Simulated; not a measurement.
# C3HNS: harmonic frequencies at the relaxed geometry

The task is harmonic frequencies at the relaxed geometry, for C3HNS. SMILES: N#CC=C=S.

Program: the Python package of the program. Level of theory: r2SCAN/6-31G*. These are calculated values, not measurements.

## (1) Starting point

Bond lengths: N1–C2 1.159 Å, C2–C3 1.412 Å, C3–C4 1.296 Å, C4–S5 1.798 Å, C3–H6 1.081 Å. Angles: N1–C2–C3 178.9°, C2–C3–C4 118.8°, C2–C3–H6 119.8°, C4–C3–H6 121.4°, C3–C4–S5 179.0°.

The script holds or builds the structure itself.

## (2) The script

The input, c3hns.py:

```python
"""Vibrations and zero-point energy of C3HNS."""

import itertools
import warnings

import dft as az
from ase import Atoms
from ase.data import atomic_numbers, covalent_radii
from ase.thermochemistry import IdealGasThermo
import numpy as np
from rdkit import Chem
from rdkit.Chem import AllChem


def main() -> None:
    warnings.simplefilter("ignore", az.DeckWarning)

    # a force-field geometry from the SMILES
    rd = Chem.AddHs(Chem.MolFromSmiles("N#CC=C=S"))
    AllChem.EmbedMolecule(rd, randomSeed=181)
    AllChem.UFFOptimizeMolecule(rd)
    system = az.Crystal.molecule()
    for atom, xyz in zip(rd.GetAtoms(), rd.GetConformer().GetPositions()):
        system = system.atom(atom.GetSymbol(), xyz.round(5).tolist())

    base = (
        system.calculation()
        .basis(gaussian="6-31G*")
        .functional("r2SCAN")
    )
    symbols = [site.symbol for site in system.cartesian_sites]
    start = np.array([site.position_ang for site in system.cartesian_sites], dtype=float)
    def progress(event):
        if event["event"] == "relax_step":
            row = event["data"]
            print(f"step {row['step']:3d}  E = {row['lagrangian_ev']:.6f} eV  largest force component {row['allowed_force_max_ev_ang']:.4f} eV/A")


    rep = base.relax(force_tolerance=0.003).session().plan().execute(on_event=progress).report
    end = np.array(rep["positions_ang"])

    # pairs closer than 1.2 times the sum of covalent radii, before or after
    radius = [covalent_radii[atomic_numbers[s]] for s in symbols]
    span = lambda where, i, j: np.linalg.norm(where[i] - where[j])
    bonded = [(i, j) for i, j in itertools.combinations(range(len(symbols)), 2) if min(span(start, i, j), span(end, i, j)) < 1.2 * (radius[i] + radius[j])]
    print("pair        before    after (A)")
    for i, j in bonded:
        print(f"{symbols[i]}{i}-{symbols[j]}{j}".ljust(10), f"{span(start, i, j):8.4f} {span(end, i, j):8.4f}")

    # same settings at the minimum
    minimum = az.Crystal.molecule()
    for symbol, place in zip(symbols, end):
        minimum = minimum.atom(symbol, place.tolist())
    vibrating = (
        minimum.calculation()
        .basis(gaussian="6-31G*")
        .functional("r2SCAN")
        .phonons(temperatures=(298.15, 498.15, 100))
    )
    vib = vibrating.run(threads=1, pin="off").report["vibrations"]
    sums = vib["harmonic_sums"]
    modes = [m["omega_inv_cm"] for m in sums["modes_at_gamma"] if m["rigid_motion"] == "no"]
    print("frequencies (1/cm):", " ".join(f"{w:.0f}" for w in modes))
    print("imaginary modes:", sum(w < 0 for w in modes), " zero-point energy:", round(sums["zero_point_energy_ev"], 4), "eV")
    # rigid rotor and ideal gas, symmetry number taken as one
    gas = IdealGasThermo(vib_energies=[w / 8065.544 for w in modes if w > 0], geometry="linear" if len(modes) == 3 * len(symbols) - 5 else "nonlinear",
                         atoms=Atoms(symbols, positions=end), symmetrynumber=1, spin=0.0)
    print(f"H(298 K) - E = {gas.get_enthalpy(298.15, verbose=False):.4f} eV")
    print(f"S(298 K, 1 bar) = {96485.33 * gas.get_entropy(298.15, 1e5, verbose=False):.1f} J/(mol K) with symmetry number 1")


if __name__ == "__main__":
    main()
```

## (3) The input behind the calls

The engine receives this input (first run):

```yaml
crystal:
  periodic: [false, false, false]
  atoms:
    - { symbol: "N", position_ang: [-2.22318, -0.92117, 0.01367] }
    - { symbol: C, position_ang: [-1.25613, -0.28557, 0.00281] }
    - { symbol: C, position_ang: [-0.05706, 0.50342, -0.01067] }
    - { symbol: C, position_ang: [1.10794, -0.07939, 0.00446] }
    - { symbol: S, position_ang: [2.54913, -0.79994, 0.02317] }
    - { symbol: H, position_ang: [-0.12069, 1.58265, -0.03342] }
basis:
  gaussian:
    orbitals: "6-31G*"
hamiltonian:
  xc: r2scan
relax:
  f_tol: 0.003
```

## (4) Running it

Started as:

```bash
$ python c3hns.py
```

**Question.** What results will this script give? Wanted: moves of the relaxation of run 1; energy gained in run 1; last largest force component of run 1; highest frequency; imaginary modes; zero-point energy.

As calculated:

| quantity | value |
| --- | --- |
| runs compared | 2 |
| moves of the relaxation of run 1 | 7 |
| energy gained in run 1 | 0.125 eV |
| last largest force component of run 1 | 0.0005 eV/Å |
| highest frequency | 3165 cm⁻¹ |
| imaginary modes | 0 |
| zero-point energy | 0.806 eV |

The relaxed geometry gives a rotational constant A of 23865 MHz for the commonest isotopes; measured is 23743.6 MHz (2.5 K; “Laboratory and astronomical discovery of cyanothioketene, NCCHCS, in the cold starless core TMC-1”, 2024, arxiv:2405.02033), a miss of +0.5 %. Ground-state constants hold zero-point motion. Run 1: The relaxation took 7 moves; the largest shift is 0.044 Å. All frequencies are real, so the geometry is a minimum. The values are harmonic; measured fundamentals also hold anharmonic shifts, mostly downward for stretches. Notes:
- The frequencies are harmonic and unscaled, in a modest basis.
- The entropy takes a symmetry number of 1; a symmetric molecule's is lower by R ln(sigma).

**Sources of the measured values.**

“Laboratory and astronomical discovery of cyanothioketene, NCCHCS, in the cold starless core TMC-1”, 2024, arxiv:2405.02033 reports, for the gas of C3HNS at 2.5 K: rotational constant 23743.6 ± 0.00105 MHz.

Run times: 3 timed runs behind this (inputs of 6 atoms) took 42 s to 1.8 min of wall time each, on one thread of Arm Neoverse V2. The hosts were shared, so the times are rough. The program was a development build.
